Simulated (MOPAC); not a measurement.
# LiCl (SMILES [Li][Cl]) at PM6-D3

What is the adiabatic ionisation energy of LiCl at PM6-D3? 

The calculation is run with MOPAC 23.2.5.

3 further runs of the same task are left out: 3 set aside as unsound or not needed.

**The experiment to reproduce.**

Huber and Herzberg, Constants of Diatomic Molecules quotes, for the gas: bond length 2.02067 Å.

The runs below are set against these values where they give the same quantity.

## Step 1: The system as given

LiCl: 2 atoms, total charge 0, spin state singlet. As SMILES, `[Li][Cl]`. All atoms were displaced at random from a relaxed shape. The run starts from this shape.

Bond lengths: Li1–Cl2 1.957 Å.

## Step 2: A structure relaxation at PM6-D3

run.mop

```
PRECISE GNORM=0.05 MULLIK DISP CYCLES=300 PM6-D3 AUX(PRECISION=6) T=10M THREADS=1
optimise of ClLi

Li     0.840708    -0.300402     0.409945
Cl    -0.831027     0.281004    -0.424316
```

On the command line:

```console
$ mopac run.mop
```

run.out:

```text
MOPAC v23.2.5
PM6-D3 CALCULATION RESULTS

 *  PM6-D3     - CORRECT DISPERSION USING D3 METHOD
 *  PRECISE    - TIGHTER CRITERIA TO BE USED
 *  THREADS=1  - MULTI-THREADING NOT USED
 *  CYCLES=    - DO A MAXIMUM OF 300 STEPS
 *  GNORM      - EXIT WHEN GRADIENT NORM DROPS BELOW 0.050
 *  AUX        - OUTPUT AUXILIARY INFORMATION
 *  DISP       - PRINT DISPERSION AND HYDROGEN BOND ENERGIES
 *  MULLIK     - THE MULLIKEN ANALYSIS TO BE PERFORMED
PRECISE GNORM=0.05 MULLIK DISP CYCLES=300 PM6-D3 AUX(PRECISION=6) T=10M THREADS=1
 optimise of ClLi

   ATOM   CHEMICAL          X               Y               Z
  NUMBER   SYMBOL      (ANGSTROMS)     (ANGSTROMS)     (ANGSTROMS)

     1      Li          0.84070800  *  -0.30040200  *   0.40994500  *
     2      Cl         -0.83102700  *   0.28100400  *  -0.42431600  *

          CARTESIAN COORDINATES

    NO.       ATOM           X           Y           Z

     1        Li          0.8407     -0.3004      0.4099
     2        Cl         -0.8310      0.2810     -0.4243

           Empirical Formula: Li Cl  =     2 atoms

      MOLECULAR POINT GROUP   :   C*v

      RHF CALCULATION, NO. OF DOUBLY OCCUPIED LEVELS = 4

          Geometry optimization using EF

          DIAGONAL MATRIX USED AS START HESSIAN

 CYCLE:     1 TIME:   0.008 TIME LEFT: 10.00M  GRAD.:    31.903 HEAT: -52.88185
 CYCLE:     2 TIME:   0.000 TIME LEFT: 10.00M  GRAD.:     3.239 HEAT: -53.87022
 CYCLE:     3 TIME:   0.008 TIME LEFT: 10.00M  GRAD.:     0.396 HEAT: -53.88276
 CYCLE:     4 TIME:   0.000 TIME LEFT: 10.00M  GRAD.:     0.008 HEAT: -53.88295

     GRADIENT =  0.00815 IS LESS THAN CUTOFF =  0.05000

 -------------------------------------------------------------------------------
 PRECISE GNORM=0.05 MULLIK DISP CYCLES=300 PM6-D3 AUX(PRECISION=6) T=10M THREADS=1
 optimise of ClLi

     GEOMETRY OPTIMISED USING EIGENVECTOR FOLLOWING (EF).
     SCF FIELD WAS ACHIEVED

                              PM6-D3 CALCULATION

          FINAL HEAT OF FORMATION =        -53.88295 KCAL/MOL =    -225.44625 KJ/MOL

          TOTAL ENERGY            =      -6062.10122 KCAL/MOL = ELECTRONIC ENERGY + CORE-CORE REPULSION
          ENERGY OF ATOMS         =       6008.24191 KCAL/MOL
                              SUM =        -53.85930 KCAL/MOL
          DISPERSION ENERGY       =         -0.02364 KCAL/MOL
                              SUM =        -53.88295 KCAL/MOL = FINAL HEAT OF FORMATION

          TOTAL ENERGY            =       -262.87759 EV
          ELECTRONIC ENERGY       =       -305.47739 EV
          CORE-CORE REPULSION     =         42.59980 EV
          COSMO AREA              =         81.39 SQUARE ANGSTROMS
          COSMO VOLUME            =         64.74 CUBIC ANGSTROMS

          GRADIENT NORM           =          0.00815          =       0.00576 PER ATOM
          IONIZATION POTENTIAL    =          9.924068 EV
          HOMO LUMO ENERGIES (EV) =         -9.924  2.275
          NO. OF FILLED LEVELS    =          4
          MOLECULAR WEIGHT        =         42.3930         POINT GROUP:  C*v

          MOLECULAR DIMENSIONS (Angstroms)

            Atom       Atom       Distance
           Cl     2   Li     1     2.05100
           Cl     2   Li     1     0.00000
           Li     1   Cl     2     0.00000

          SCF CALCULATIONS        =          5

          WALL-CLOCK TIME         =      0.016 SECONDS
          COMPUTATION TIME        =      0.012 SECONDS

   ATOM   CHEMICAL          X               Y               Z
  NUMBER   SYMBOL      (ANGSTROMS)     (ANGSTROMS)     (ANGSTROMS)

     1      Li          0.86242453  *  -0.31554581  *   0.46468309  *
     2      Cl         -0.85274353  *   0.29614781  *  -0.47905409  *

                             CARTESIAN COORDINATES

   1   Li        0.862424525    -0.315545807     0.464683090
   2   Cl       -0.852743525     0.296147807    -0.479054090

           Empirical Formula: Li Cl  =     2 atoms

      MOLECULAR POINT GROUP   :   C*v

                  EIGENVALUES
 -26.15585 -10.89558  -9.92407  -9.92407   2.27485   5.10053   5.10053   5.39201
  98.42312  98.66944  98.66944  99.45304  99.45304

              NET ATOMIC CHARGES AND DIPOLE CONTRIBUTIONS

  ATOM NO.   TYPE          CHARGE      No. of ELECS.   s-Pop       p-Pop       d-Pop
    1         Li           0.823620        0.1764     0.15629     0.02009
    2         Cl          -0.823620        7.8236     1.99871     5.82439     0.00053
 DIPOLE           X         Y         Z       TOTAL
 POINT-CHG.     6.785    -2.420     3.733     8.114
 HYBRID        -0.049     0.017    -0.027     0.058
 SUM            6.736    -2.402     3.707     8.055

          ATOMIC ORBITAL ELECTRON POPULATIONS

     Atom    s        px        py        pz      x^2-y^2     xz        z^2       yz        xy
    1 Li   0.15629   0.01309   0.00243   0.00457
    2 Cl   1.99871   1.87827   1.98366   1.96246   0.00013   0.00017   0.00007   0.00004   0.00012

           MULLIKEN POPULATION ANALYSIS

        MULLIKEN POPULATIONS AND CHARGES

      NO.  ATOM   POPULATION      CHARGE
        1   Li     0.124095      0.875905
        2   Cl     7.875905     -0.875905

 *                    *
 * JOB ENDED NORMALLY *
 *                    *

 TOTAL JOB TIME:             0.02 SECONDS

 == MOPAC DONE ==
```

Run time: 0.06 s. Hardware: 1 thread of AMD EPYC 9R45 (Zen 5), shared host.

Steps, from the record of the run:

| step | energy from the first frame kept (eV) | largest force (eV/Å) |
| --- | --- | --- |
| 0 | 0.0000 | 0.9783 |
| 1 | -0.0429 | 0.0993 |
| 2 | -0.0434 | 0.0121 |
| 3 | -0.0434 | 0.0002 |

After the run. Bond lengths: Li1–Cl2 2.051 Å.

## Step 3: The doublet cation: a geometry optimisation at PM6-D3

clli.mop

```
DOUBLET UHF CYCLES=300 CHARGE=1 GNORM=0.05 DISP PM6-D3 AUX(PRECISION=6) THREADS=1
ClLi optimise

Li     0.862425 1    -0.315546 1     0.464683 1
Cl    -0.852744 1     0.296148 1    -0.479054 1
```

On the command line:

```console
$ mopac clli.mop
```

clli.out:

```text
MOPAC v23.2.5
PM6-D3 CALCULATION RESULTS

 *  PM6-D3     - CORRECT DISPERSION USING D3 METHOD
 *  DOUBLET    - SPIN STATE DEFINED AS A DOUBLET
 *  UHF        - UNRESTRICTED HARTREE-FOCK CALCULATION
 *
 *
 *
 *                 CHARGE ON SYSTEM = +1
 *
 *
 *
 *  THREADS=1  - MULTI-THREADING NOT USED
 *  CYCLES=    - DO A MAXIMUM OF 300 STEPS
 *  GNORM      - EXIT WHEN GRADIENT NORM DROPS BELOW 0.050
 *  AUX        - OUTPUT AUXILIARY INFORMATION
 *  DISP       - PRINT DISPERSION AND HYDROGEN BOND ENERGIES
DOUBLET UHF CYCLES=300 CHARGE=1 GNORM=0.05 DISP PM6-D3 AUX(PRECISION=6) THREADS=1
 ClLi optimise

   ATOM   CHEMICAL          X               Y               Z
  NUMBER   SYMBOL      (ANGSTROMS)     (ANGSTROMS)     (ANGSTROMS)

     1      Li          0.86242500  *  -0.31554600  *   0.46468300  *
     2      Cl         -0.85274400  *   0.29614800  *  -0.47905400  *

          CARTESIAN COORDINATES

    NO.       ATOM           X           Y           Z

     1        Li          0.8624     -0.3155      0.4647
     2        Cl         -0.8527      0.2961     -0.4791

           Empirical Formula: Li Cl  =     2 atoms

      MOLECULAR POINT GROUP   :   C*v

 DOUBLET STATE CALCULATION

          UHF CALCULATION, NO. OF ALPHA ELECTRONS =    4
                           NO. OF BETA  ELECTRONS =    3

          Geometry optimization using EF

          DIAGONAL MATRIX USED AS START HESSIAN

 CYCLE:     1 TIME:   0.008 TIME LEFT:  2.00D  GRAD.:    59.092 HEAT:  173.6389
 CYCLE:     2 TIME:   0.000 TIME LEFT:  2.00D  GRAD.:    23.388 HEAT:  169.0549
 CYCLE:     3 TIME:   0.000 TIME LEFT:  2.00D  GRAD.:     8.718 HEAT:  167.8142
 CYCLE:     4 TIME:   0.000 TIME LEFT:  2.00D  GRAD.:     3.025 HEAT:  167.5523
 CYCLE:     5 TIME:   0.008 TIME LEFT:  2.00D  GRAD.:     0.977 HEAT:  167.5206
 CYCLE:     6 TIME:   0.000 TIME LEFT:  2.00D  GRAD.:     0.761 HEAT:  167.5000
 CYCLE:     7 TIME:   0.000 TIME LEFT:  2.00D  GRAD.:     0.529 HEAT:  167.4893
 CYCLE:     8 TIME:   0.008 TIME LEFT:  2.00D  GRAD.:     0.348 HEAT:  167.4839
 CYCLE:     9 TIME:   0.000 TIME LEFT:  2.00D  GRAD.:     0.422 HEAT:  167.4808
 CYCLE:    10 TIME:   0.000 TIME LEFT:  2.00D  GRAD.:     0.234 HEAT:  167.4793
 CYCLE:    11 TIME:   0.000 TIME LEFT:  2.00D  GRAD.:     0.165 HEAT:  167.4789
 CYCLE:    12 TIME:   0.000 TIME LEFT:  2.00D  GRAD.:     0.027 HEAT:  167.4787

     GRADIENT =  0.02676 IS LESS THAN CUTOFF =  0.05000

 -------------------------------------------------------------------------------
 DOUBLET UHF CYCLES=300 CHARGE=1 GNORM=0.05 DISP PM6-D3 AUX(PRECISION=6) THREADS=1
 ClLi optimise

     GEOMETRY OPTIMISED USING EIGENVECTOR FOLLOWING (EF).
     SCF FIELD WAS ACHIEVED

                              PM6-D3 CALCULATION

          FINAL HEAT OF FORMATION =        167.47872 KCAL/MOL =     700.73098 KJ/MOL

          TOTAL ENERGY            =      -5840.66879 KCAL/MOL = ELECTRONIC ENERGY + CORE-CORE REPULSION
          ENERGY OF ATOMS         =       6008.24191 KCAL/MOL
                              SUM =        167.57312 KCAL/MOL
          DISPERSION ENERGY       =         -0.09440 KCAL/MOL
                              SUM =        167.47872 KCAL/MOL = FINAL HEAT OF FORMATION

          TOTAL ENERGY            =       -253.27537 EV
          ELECTRONIC ENERGY       =       -290.03313 EV
          CORE-CORE REPULSION     =         36.75776 EV
          COSMO AREA              =         86.07 SQUARE ANGSTROMS
          COSMO VOLUME            =         68.94 CUBIC ANGSTROMS

          GRADIENT NORM           =          0.02676          =       0.01892 PER ATOM
          IONIZATION POTENTIAL    =         16.542015 EV
          ALPHA SOMO LUMO (EV)    =        -17.257 -4.123
          BETA  SOMO LUMO (EV)    =        -16.542 -9.119
          NO. OF ALPHA ELECTRONS  =          4
          NO. OF BETA  ELECTRONS  =          3
          MOLECULAR WEIGHT        =         42.3930         POINT GROUP:  C*v

          MOLECULAR DIMENSIONS (Angstroms)

            Atom       Atom       Distance
           Cl     2   Li     1     2.43718
           Cl     2   Li     1     0.00000
           Li     1   Cl     2     0.00000

          SCF CALCULATIONS        =         13

          WALL-CLOCK TIME         =      0.039 SECONDS
          COMPUTATION TIME        =      0.021 SECONDS

   ATOM   CHEMICAL          X               Y               Z
  NUMBER   SYMBOL      (ANGSTROMS)     (ANGSTROMS)     (ANGSTROMS)

     1      Li          0.95039921  *  -0.38153925  *   0.66558295  *
     2      Cl         -0.94071821  *   0.36214125  *  -0.67995395  *

                             CARTESIAN COORDINATES

   1   Li        0.950399205    -0.381539253     0.665582953
   2   Cl       -0.940718205     0.362141253    -0.679953953

           Empirical Formula: Li Cl  =     2 atoms

      MOLECULAR POINT GROUP   :   C*v

          ALPHA EIGENVALUES
 -33.08126 -18.68253 -17.76602 -17.25684  -4.12283  -1.74359  -1.73825  -1.70259
  78.82721  78.87770  79.49303  79.94267  80.06065

           BETA EIGENVALUES
 -28.06791 -17.03819 -16.54201  -9.11946  -4.13016  -1.75377  -1.74881  -1.71255
  79.92084  80.09428  80.12022  80.70241  80.70336

              NET ATOMIC CHARGES AND DIPOLE CONTRIBUTIONS

  ATOM NO.   TYPE          CHARGE      No. of ELECS.   s-Pop       p-Pop       d-Pop
    1         Li           0.932846        0.0672     0.06338     0.00377
    2         Cl           0.067154        6.9328     1.99942     4.93297     0.00045
 DIPOLE           X         Y         Z       TOTAL
 POINT-CHG.     6.986    -2.747     4.971     9.004
 HYBRID        -0.103     0.041    -0.074     0.133
 SUM            6.883    -2.707     4.897     8.870

          ATOMIC ORBITAL ELECTRON POPULATIONS

     Atom    s        px        py        pz      x^2-y^2     xz        z^2       yz        xy
    1 Li   0.06338   0.00223   0.00040   0.00114
    2 Cl   1.99942   1.76643   1.86099   1.30555   0.00010   0.00016   0.00004   0.00006   0.00009

                    (SZ)    =    0.500000
                    (S**2)  =    0.750359

          ATOMIC ORBITAL SPIN POPULATIONS

    Atom   Total    s     px     py     pz   x^2-y^2  xz     z^2    yz     xy
         Atomic
    1 Li -0.0065 -0.006 -0.000 -0.000 -0.000
    2 Cl  1.0065  0.000  0.197  0.133  0.676  0.000 -0.000  0.000 -0.000  0.000

 *                    *
 * JOB ENDED NORMALLY *
 *                    *

 TOTAL JOB TIME:             0.05 SECONDS

 == MOPAC DONE ==
```

Wall time 0.08 s (1 thread of AMD EPYC 9R45 (Zen 5), shared host).

Steps, from the record of the run:

| step | energy from the first frame kept (eV) | largest force (eV/Å) |
| --- | --- | --- |
| 0 | 0.0000 | 1.8120 |
| 1 | -0.1988 | 0.7171 |
| 2 | -0.2526 | 0.2673 |
| 3 | -0.2639 | 0.0928 |
| 4 | -0.2653 | 0.0300 |
| 5 | -0.2662 | 0.0233 |
| 6 | -0.2667 | 0.0162 |
| 7 | -0.2669 | 0.0107 |
| 8 | -0.2670 | 0.0129 |
| 9 | -0.2671 | 0.0072 |
| 10 | -0.2671 | 0.0051 |
| 11 | -0.2671 | 0.0008 |

After the run. Bond lengths: Li1–Cl2 2.437 Å.

## Step 4: Outcome

Level: PM6-D3.

| quantity | value |
| --- | --- |
| run 1, PM6-D3: total energy at the end | -9.66057 Eh |
| run 1, PM6-D3: dipole moment | 8.06 D |
| run 1, PM6-D3: HOMO energy | -9.92 eV |
| run 1, PM6-D3: LUMO energy | 2.27 eV |
| run 1, PM6-D3: HOMO–LUMO gap | 12.20 eV |
| run 1, PM6-D3: bond length | 2.051 Å |
| run 1, PM6-D3: dispersion energy | -0.10 kJ/mol |
| run 1, PM6-D3: heat of formation | -53.9 kcal/mol |
| doublet cation: total energy at the end | -9.30770 Eh |
| doublet cation: HOMO energy (over α and β) | -16.54 eV |
| doublet cation: LUMO energy (over α and β) | -9.12 eV |
| doublet cation: bond length | 2.437 Å |
| doublet cation: dispersion energy | -0.39 kJ/mol |
| doublet cation: heat of formation | 167.5 kcal/mol |
| doublet cation: ⟨S²⟩ | 0.750 |
| adiabatic ionisation energy (to the doublet cation, no zero-point term) | 9.599 eV |

What this shows: The adiabatic ionisation energy (to the doublet cation, no zero-point term) is 9.60 eV (221 kcal/mol). The optimisation (run 1, PM6-D3) took 3 steps and changed the energy by -0.043 eV. Experiment gives 2.021 Å for the bond length (Huber and Herzberg, Constants of Diatomic Molecules), so the computed value is 0.030 Å (1.5 %) too high. The optimisation (doublet cation) took 11 steps and changed the energy by -0.267 eV.
